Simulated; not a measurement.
# AlNH₂ (triplet): PBE, r2SCAN, PBE0, B3LYP, wB97M-V, B2PLYP over vertical spin and charge gaps, 6-31G, part 2 of 3

Gaussian basis; 6-31G, all electrons in the functionals, frozen cores in the correlation of double hybrids and RPA. The steps go on from the part before.

## 14. PBE0, charge 0, quintet

Contents of in.yaml:

```yaml
crystal:
  periodic: [false, false, false]
  atoms:
    - {symbol: Al, position_ang: [0.000000, 0.000000, 0.686473]}
    - {symbol: N, position_ang: [0.000000, 0.000000, -1.084932]}
    - {symbol: H, position_ang: [0.000000, 0.833405, -1.649784]}
    - {symbol: H, position_ang: [0.000000, -0.833405, -1.649784]}
basis:
  gaussian: {orbitals: 6-31G}
magnetization: {spin_polarized: true, initial_magnetization: 4}
hamiltonian: {xc: {name: PBE0}}
output: {orbitals: {seedname: orbitals}}
```

On the command line:

```
$ dft run in.yaml --threads 1 --pin off --events-out ev --progress --plain --max-ram 4096MiB --backend cpu
```

Output, shortened:

```text
Functional definition: PBE0
  name "PBE0"
  cite "Adamo & Barone, J. Chem. Phys. 110, 6158 (1999) doi:10.1063/1.478522"
  cite "Perdew, Burke & Ernzerhof, Phys. Rev. Lett. 77, 3865 (1996) doi:10.1103/PhysRevLett.77.3865"
  parent pbe
[...]
334 factors; integrals over basis functions are off by at most 2.4e-4 eV
[...]
mean field -8106.90285343 eV, -297.9231848074 hartree, gradient 2.3e-5 eV, S^2 6.002033; 0 other end points of the search recorded, 0 dependent functions left out
reference -8106.90287966 eV, -297.9231857715 hartree; 13, 9 occupied and 13, 17 virtual orbitals, 334 factors
Total energy: -8106.90287966 eV, -297.9231857715 hartree
```

Wall time 0.82 s (1 thread of AMD EPYC 7R13, shared host).

From the report: ⟨S²⟩ of the determinant 6.002 (pure quintet: 6.00).

From charge 0, triplet: +101.7 kcal/mol.

The fields below are evaluated on a grid from the run's orbitals.

Frontier orbitals at PBE0/6-31G (alpha spin), with the share of their density that lies nearest to each atom:

| orbital | energy (eV) | lies on |
| --- | --- | --- |
| HOMO | -3.30 | Al1 86 %; N2 10 % |
| LUMO | -0.45 | Al1 30 %; H3, H4 about 28 % each; N2 14 % |

ELF in a plane through or near 4 of the atoms.

Values, 10 rows by 14 columns:
```
0.00 0.00 0.00 0.00 0.00 0.00 0.00 0.00 0.01 0.03 0.02 0.01 0.00 0.00
0.00 0.00 0.00 0.00 0.00 0.00 0.00 0.02 0.23 0.45 0.44 0.27 0.04 0.00
0.00 0.00 0.00 0.00 0.02 0.16 0.07 0.01 0.30 0.77 0.81 0.66 0.22 0.02
0.00 0.00 0.00 0.01 0.43 0.99 0.96 0.16 0.29 0.71 0.82 0.74 0.27 0.03
0.00 0.00 0.00 0.01 0.31 0.89 0.92 0.82 0.31 0.30 0.18 0.32 0.17 0.02
0.00 0.00 0.00 0.01 0.16 0.65 0.66 0.75 0.35 0.80 0.61 0.16 0.14 0.01
0.00 0.00 0.00 0.01 0.52 0.99 0.98 0.45 0.29 0.29 0.47 0.68 0.24 0.03
0.00 0.00 0.00 0.00 0.10 0.74 0.53 0.02 0.28 0.80 0.86 0.73 0.27 0.03
0.00 0.00 0.00 0.00 0.00 0.00 0.00 0.02 0.31 0.64 0.65 0.46 0.10 0.01
0.00 0.00 0.00 0.00 0.00 0.00 0.00 0.01 0.06 0.12 0.11 0.05 0.01 0.00
```
The map spans 8.4 Å across and 6.9 Å up, centred on the molecule. Atoms in the plane (x, y in Å): Al1 (1.6, 0.0), N2 (-0.2, 0.0), H3 (-0.7, 0.8), H4 (-0.7, -0.8).

log10 of the density (e/Å³) in the same plane.

Ten even steps from '0' (-4.0) to '9' (1.5):
```
0000000000000011112221111000
0000000000000112222222211100
0000000000011122333333322110
0000000001112223333333332211
0000000122333333444444433221
0000001223444444445554443321
0000001245566655555555543322
0000002345677665556655544322
0000012345677777667876544322
0000012345678887679986544322
0000012345678887679986544322
0000012345677777667876544322
0000002345677665555655544322
0000001245566655555555543322
0000000123444444445554443321
0000000112333333444444433221
0000000001112223333333332211
0000000000001122333333222110
0000000000000112222222211100
0000000000000011112211111000
```
The map spans 8.4 Å across and 6.9 Å up, centred on the molecule. Atoms in the plane (x, y in Å): Al1 (1.6, 0.0), N2 (-0.2, 0.0), H3 (-0.7, 0.8), H4 (-0.7, -0.8).

On the surface of density 0.002 e/bohr³ the electrostatic potential runs from -1.17 V near Al1 to 3.52 V near H4.

The spin density lies nearest to Al1 65 %; N2 27 %.

## 15. PBE0, charge 1, doublet

in.yaml: that of step 14 with these lines changed.

```diff
@@ -9,3 +9,4 @@
   gaussian: {orbitals: 6-31G}
-magnetization: {spin_polarized: true, initial_magnetization: 4}
+total_charge: 1
+magnetization: {spin_polarized: true, initial_magnetization: 1}
 hamiltonian: {xc: {name: PBE0}}
```

The command is unchanged.

Output, shortened:

```text
Functional definition: PBE0
  name "PBE0"
  cite "Adamo & Barone, J. Chem. Phys. 110, 6158 (1999) doi:10.1063/1.478522"
  cite "Perdew, Burke & Ernzerhof, Phys. Rev. Lett. 77, 3865 (1996) doi:10.1103/PhysRevLett.77.3865"
  parent pbe
[...]
334 factors; integrals over basis functions are off by at most 2.4e-4 eV
[...]
mean field -8105.36849650 eV, -297.8667982304 hartree, gradient 3.6e-5 eV, S^2 0.754871; 1 other end points of the search recorded, 0 dependent functions left out
reference -8105.36852239 eV, -297.8667991818 hartree; 11, 10 occupied and 15, 16 virtual orbitals, 334 factors
Total energy: -8105.36852239 eV, -297.8667991818 hartree
```

Run time: 0.76 s. Hardware: 1 thread of AMD EPYC 7R13, shared host.

From the report: ⟨S²⟩ of the determinant 0.755 (pure doublet: 0.75).

From charge 0, triplet: +137.1 kcal/mol.

## 16. PBE0, charge 1, quartet

in.yaml: that of step 15 with these lines changed.

```diff
@@ -10,4 +10,4 @@
 total_charge: 1
-magnetization: {spin_polarized: true, initial_magnetization: 1}
+magnetization: {spin_polarized: true, initial_magnetization: 3}
 hamiltonian: {xc: {name: PBE0}}
-output: {orbitals: {seedname: orbitals}}
+output: {forces: true, orbitals: {seedname: orbitals}}
```

Launched as before.

Output:

```text
Functional definition: PBE0
  name "PBE0"
  cite "Adamo & Barone, J. Chem. Phys. 110, 6158 (1999) doi:10.1063/1.478522"
  cite "Perdew, Burke & Ernzerhof, Phys. Rev. Lett. 77, 3865 (1996) doi:10.1103/PhysRevLett.77.3865"
  parent pbe
  parameter a = 0.25
  parameter kappa = 0.804
  parameter beta = 0.06672455060314922
  exchange = (1 - a)*pbe_x(kappa = kappa, mu = beta*pi^2/3) + a*exact_x
  correlation = pbe_c(beta = beta)
334 factors; integrals over basis functions are off by at most 2.4e-4 eV
mean field evaluation 1: about -8094.4053 eV, gradient 4.0e1 eV
mean field evaluation 2: about -8091.3751 eV, gradient 4.6e1 eV
mean field evaluation 4: about -8101.4513 eV, gradient 1.8e-1 eV
mean field evaluation 8: about -8101.5188 eV, gradient 2.1e-2 eV
mean field evaluation 16: about -8101.5188 eV, gradient 6.4e-5 eV
mean field -8101.51876479 eV, -297.7253231995 hartree, gradient 1.6e-6 eV, S^2 3.751874; 1 other end points of the search recorded, 0 dependent functions left out
the calculation of the forces begins
reference -8101.51879386 eV, -297.7253242675 hartree; 12, 9 occupied and 14, 17 virtual orbitals, 334 factors
Total energy: -8101.51879386 eV, -297.7253242675 hartree
Atom 0 at     0.000000     0.000000     0.686473 Å, force    -0.000000     0.000000     4.931068 eV/Å
Atom 1 at     0.000000     0.000000    -1.084932 Å, force     0.000000     0.000000    -3.473768 eV/Å
Atom 2 at     0.000000     0.833405    -1.649784 Å, force    -0.000000     0.790632    -0.728650 eV/Å
Atom 3 at     0.000000    -0.833405    -1.649784 Å, force     0.000000    -0.790632    -0.728650 eV/Å
Dipole moment:    -0.000000     0.000000    -0.534667 e Å
```

It took 1.1 s on 1 thread of AMD EPYC 7R13, shared host.

From the report: ⟨S²⟩ of the determinant 3.752 (pure quartet: 3.75).

From charge 0, triplet: +225.9 kcal/mol.

## 17. B3LYP, charge 0, triplet

in.yaml: that of step 16 with these lines changed.

```diff
@@ -9,5 +9,3 @@
   gaussian: {orbitals: 6-31G}
-total_charge: 1
-magnetization: {spin_polarized: true, initial_magnetization: 3}
-hamiltonian: {xc: {name: PBE0}}
-output: {forces: true, orbitals: {seedname: orbitals}}
+magnetization: {spin_polarized: true, initial_magnetization: 2}
+hamiltonian: {xc: {name: B3LYP}}
```

Launched as before.

Output, shortened:

```text
Functional definition: B3LYP
  name "B3LYP"
  cite "Stephens, Devlin, Chabalowski & Frisch, J. Phys. Chem. 98, 11623 (1994) doi:10.1021/j100096a001"
  cite "Becke, Phys. Rev. A 38, 3098 (1988) doi:10.1103/PhysRevA.38.3098"
  cite "Lee, Yang & Parr, Phys. Rev. B 37, 785 (1988) doi:10.1103/PhysRevB.37.785"
  cite "Vosko, Wilk & Nusair, Can. J. Phys. 58, 1200 (1980) doi:10.1139/p80-159"
[...]
334 factors; integrals over basis functions are off by at most 2.4e-4 eV
[...]
mean field -8116.64327936 eV, -298.2811388581 hartree, gradient 1.2e-5 eV, S^2 2.003144; 1 other end points of the search recorded, 0 dependent functions left out
reference -8116.64346281 eV, -298.2811455996 hartree; 12, 10 occupied and 14, 16 virtual orbitals, 334 factors
Total energy: -8116.64346281 eV, -298.2811455996 hartree
```

It took 0.79 s on 1 thread of AMD EPYC 7R13, shared host.

From the report: ⟨S²⟩ of the determinant 2.003 (pure triplet: 2.00).

## 18. B3LYP, charge 0, singlet

in.yaml: that of step 17 with these lines changed.

```diff
@@ -9,3 +9,2 @@
   gaussian: {orbitals: 6-31G}
-magnetization: {spin_polarized: true, initial_magnetization: 2}
 hamiltonian: {xc: {name: B3LYP}}
```

The command is unchanged.

Output, shortened:

```text
Functional definition: B3LYP
  name "B3LYP"
  cite "Stephens, Devlin, Chabalowski & Frisch, J. Phys. Chem. 98, 11623 (1994) doi:10.1021/j100096a001"
  cite "Becke, Phys. Rev. A 38, 3098 (1988) doi:10.1103/PhysRevA.38.3098"
  cite "Lee, Yang & Parr, Phys. Rev. B 37, 785 (1988) doi:10.1103/PhysRevB.37.785"
  cite "Vosko, Wilk & Nusair, Can. J. Phys. 58, 1200 (1980) doi:10.1139/p80-159"
[...]
334 factors; integrals over basis functions are off by at most 2.4e-4 eV
[...]
mean field -8119.20859329 eV, -298.3754124062 hartree, gradient 1.1e-5 eV, S^2 0.000000; 0 other end points of the search recorded, 0 dependent functions left out
reference -8119.20876837 eV, -298.3754188401 hartree; 11, 11 occupied and 15, 15 virtual orbitals, 334 factors
Total energy: -8119.20876837 eV, -298.3754188401 hartree
```

Wall time 0.39 s (1 thread of AMD EPYC 7R13, shared host).

From charge 0, triplet: -59.2 kcal/mol.

## 19. B3LYP, charge 0, quintet

in.yaml: that of step 18 with these lines changed.

```diff
@@ -9,2 +9,3 @@
   gaussian: {orbitals: 6-31G}
+magnetization: {spin_polarized: true, initial_magnetization: 4}
 hamiltonian: {xc: {name: B3LYP}}
```

Same command.

Output, shortened:

```text
Functional definition: B3LYP
  name "B3LYP"
  cite "Stephens, Devlin, Chabalowski & Frisch, J. Phys. Chem. 98, 11623 (1994) doi:10.1021/j100096a001"
  cite "Becke, Phys. Rev. A 38, 3098 (1988) doi:10.1103/PhysRevA.38.3098"
  cite "Lee, Yang & Parr, Phys. Rev. B 37, 785 (1988) doi:10.1103/PhysRevB.37.785"
  cite "Vosko, Wilk & Nusair, Can. J. Phys. 58, 1200 (1980) doi:10.1139/p80-159"
[...]
334 factors; integrals over basis functions are off by at most 2.4e-4 eV
[...]
mean field -8112.00442499 eV, -298.1106641043 hartree, gradient 3.0e-5 eV, S^2 6.002016; 1 other end points of the search recorded, 0 dependent functions left out
reference -8112.00461152 eV, -298.1106709592 hartree; 13, 9 occupied and 13, 17 virtual orbitals, 334 factors
Total energy: -8112.00461152 eV, -298.1106709592 hartree
```

Run time: 0.82 s. Hardware: 1 thread of AMD EPYC 7R13, shared host.

From the report: ⟨S²⟩ of the determinant 6.002 (pure quintet: 6.00).

From charge 0, triplet: +107.0 kcal/mol.

## 20. B3LYP, charge 1, doublet

in.yaml: that of step 19 with these lines changed.

```diff
@@ -9,3 +9,4 @@
   gaussian: {orbitals: 6-31G}
-magnetization: {spin_polarized: true, initial_magnetization: 4}
+total_charge: 1
+magnetization: {spin_polarized: true, initial_magnetization: 1}
 hamiltonian: {xc: {name: B3LYP}}
```

Same command.

Output, shortened:

```text
Functional definition: B3LYP
  name "B3LYP"
  cite "Stephens, Devlin, Chabalowski & Frisch, J. Phys. Chem. 98, 11623 (1994) doi:10.1021/j100096a001"
  cite "Becke, Phys. Rev. A 38, 3098 (1988) doi:10.1103/PhysRevA.38.3098"
  cite "Lee, Yang & Parr, Phys. Rev. B 37, 785 (1988) doi:10.1103/PhysRevB.37.785"
  cite "Vosko, Wilk & Nusair, Can. J. Phys. 58, 1200 (1980) doi:10.1139/p80-159"
[...]
334 factors; integrals over basis functions are off by at most 2.4e-4 eV
[...]
mean field -8110.81922312 eV, -298.0671087388 hartree, gradient 1.0e-5 eV, S^2 0.752881; 1 other end points of the search recorded, 0 dependent functions left out
reference -8110.81940950 eV, -298.0671155881 hartree; 11, 10 occupied and 15, 16 virtual orbitals, 334 factors
Total energy: -8110.81940950 eV, -298.0671155881 hartree
```

It took 0.73 s on 1 thread of AMD EPYC 7R13, shared host.

From the report: ⟨S²⟩ of the determinant 0.753 (pure doublet: 0.75).

From charge 0, triplet: +134.3 kcal/mol.

## 21. B3LYP, charge 1, quartet

in.yaml: that of step 20 with these lines changed.

```diff
@@ -10,3 +10,3 @@
 total_charge: 1
-magnetization: {spin_polarized: true, initial_magnetization: 1}
+magnetization: {spin_polarized: true, initial_magnetization: 3}
 hamiltonian: {xc: {name: B3LYP}}
```

Launched as before.

Output, shortened:

```text
Functional definition: B3LYP
  name "B3LYP"
  cite "Stephens, Devlin, Chabalowski & Frisch, J. Phys. Chem. 98, 11623 (1994) doi:10.1021/j100096a001"
  cite "Becke, Phys. Rev. A 38, 3098 (1988) doi:10.1103/PhysRevA.38.3098"
  cite "Lee, Yang & Parr, Phys. Rev. B 37, 785 (1988) doi:10.1103/PhysRevB.37.785"
  cite "Vosko, Wilk & Nusair, Can. J. Phys. 58, 1200 (1980) doi:10.1139/p80-159"
[...]
334 factors; integrals over basis functions are off by at most 2.4e-4 eV
[...]
mean field -8106.77907110 eV, -297.9186358906 hartree, gradient 9.4e-6 eV, S^2 3.751888; 1 other end points of the search recorded, 0 dependent functions left out
reference -8106.77926087 eV, -297.9186428647 hartree; 12, 9 occupied and 14, 17 virtual orbitals, 334 factors
Total energy: -8106.77926087 eV, -297.9186428647 hartree
```

It took 0.91 s on 1 thread of AMD EPYC 7R13, shared host.

From the report: ⟨S²⟩ of the determinant 3.752 (pure quartet: 3.75).

From charge 0, triplet: +227.5 kcal/mol.

## 22. wB97M-V, charge 0, triplet

in.yaml: that of step 21 with these lines changed.

```diff
@@ -9,4 +9,4 @@
   gaussian: {orbitals: 6-31G}
-total_charge: 1
-magnetization: {spin_polarized: true, initial_magnetization: 3}
-hamiltonian: {xc: {name: B3LYP}}
+magnetization: {spin_polarized: true, initial_magnetization: 2}
+hamiltonian: {xc: {name: wB97M-V}}
+output: {orbitals: {seedname: orbitals}}
```

Launched as before.

Output, shortened:

```text
Functional definition: wB97M-V
  name "wB97M-V"
  cite "Mardirossian & Head-Gordon, J. Chem. Phys. 144, 214110 (2016) doi:10.1063/1.4952647"
  cite "Becke, J. Chem. Phys. 107, 8554 (1997) doi:10.1063/1.475007"
  cite "Vydrov & Van Voorhis, J. Chem. Phys. 133, 244103 (2010) doi:10.1063/1.3521275"
  # Of w^i u^j: cxij and so on, Table III.
[...]
  gx(w, u) = 1 - cx + cx01*u + cx10*w
[...]
334 factors; integrals over basis functions are off by at most 2.4e-4 eV
134 factors; integrals over basis functions are off by at most 4.7e-6 eV
[...]
mean field -8114.81942500 eV, -298.2141134465 hartree, gradient 4.7e-5 eV, S^2 2.002666; 1 other end points of the search recorded, 0 dependent functions left out
reference -8114.81945931 eV, -298.2141147076 hartree; 12, 10 occupied and 14, 16 virtual orbitals, 334 factors
Total energy: -8114.81945931 eV, -298.2141147076 hartree
```

It took 3.6 s on 1 thread of AMD EPYC 7R13, shared host.

From the report: ⟨S²⟩ of the determinant 2.003 (pure triplet: 2.00).

## 23. wB97M-V, charge 0, singlet

in.yaml: that of step 22 with these lines changed.

```diff
@@ -9,3 +9,2 @@
   gaussian: {orbitals: 6-31G}
-magnetization: {spin_polarized: true, initial_magnetization: 2}
 hamiltonian: {xc: {name: wB97M-V}}
```

The command is unchanged.

Output, shortened:

```text
Functional definition: wB97M-V
  name "wB97M-V"
  cite "Mardirossian & Head-Gordon, J. Chem. Phys. 144, 214110 (2016) doi:10.1063/1.4952647"
  cite "Becke, J. Chem. Phys. 107, 8554 (1997) doi:10.1063/1.475007"
  cite "Vydrov & Van Voorhis, J. Chem. Phys. 133, 244103 (2010) doi:10.1063/1.3521275"
  # Of w^i u^j: cxij and so on, Table III.
[...]
  gx(w, u) = 1 - cx + cx01*u + cx10*w
[...]
334 factors; integrals over basis functions are off by at most 2.4e-4 eV
134 factors; integrals over basis functions are off by at most 4.7e-6 eV
[...]
mean field -8117.61612998 eV, -298.3168904588 hartree, gradient 7.1e-5 eV, S^2 0.000000; 0 other end points of the search recorded, 0 dependent functions left out
reference -8117.61616499 eV, -298.3168917455 hartree; 11, 11 occupied and 15, 15 virtual orbitals, 334 factors
Total energy: -8117.61616499 eV, -298.3168917455 hartree
```

Wall time 1.4 s (1 thread of AMD EPYC 7R13, shared host).

From charge 0, triplet: -64.5 kcal/mol.

[end of part 2 of 3]
